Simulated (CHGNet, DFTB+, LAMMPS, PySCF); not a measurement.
# 3C-SiC, equilibrium lattice constant a

Reference value: 4.346 Å (measured, static lattice: zero-point anharmonic expansion removed, our sources range from 4.341 to 4.348; as tabulated in Mejia-Rodriguez and Trickey (2018), arXiv:1807.09216).

Q: What do Tersoff SiC_1990.tersoff, DFTB cp2k-nonscc, CHGNet 0.3.0, PBE, PBE0, Hartree–Fock, MP2 give, and how far is each from the reference?

A: 
```csv
level (code),value (Å),error (%)
Tersoff SiC_1990.tersoff (LAMMPS),4.307,-0.90
DFTB cp2k-nonscc (DFTB+),4.383,+0.85
CHGNet 0.3.0,4.378,+0.74
PBE (PySCF),4.384 ± 0.02,+0.87
PBE0 (PySCF),4.340 ± 0.02,-0.14
Hartree–Fock (PySCF),4.364 ± 0.02,+0.41
MP2 (PySCF),4.347 ± 0.02,+0.02
```

Leaving aside Tersoff SiC_1990.tersoff (such potentials are often fitted to it): MP2 (+0.02 %), PBE0 (-0.14 %) and Hartree–Fock (+0.41 %) all agree with the reference within their bars of ± 0.02 Å, so which of them is nearest is not settled. The printed values of PBE (+0.87 %), DFTB cp2k-nonscc (+0.85 %) and CHGNet 0.3.0 (+0.74 %) lie farthest off, too close together to rank PBE among them within its bar. Within 2 %: DFTB cp2k-nonscc, CHGNet 0.3.0, PBE, PBE0, Hartree–Fock, MP2.

A ± on a computed value is a rough bar: the spread of its extrapolation, a floor set from checks against published values, or a statistical error. DFTB cp2k-nonscc: this tight-binding set is not self-consistent in the charges.

Empirical potentials (Tersoff SiC_1990.tersoff) are fitted to chosen data: where that held the value shown, agreement is built in, and what lay outside the fit can be far off. Machine-learned potentials (CHGNet 0.3.0) are trained on DFT data: a solid inside that data is no test of them.

Differences are worked out from the printed values.
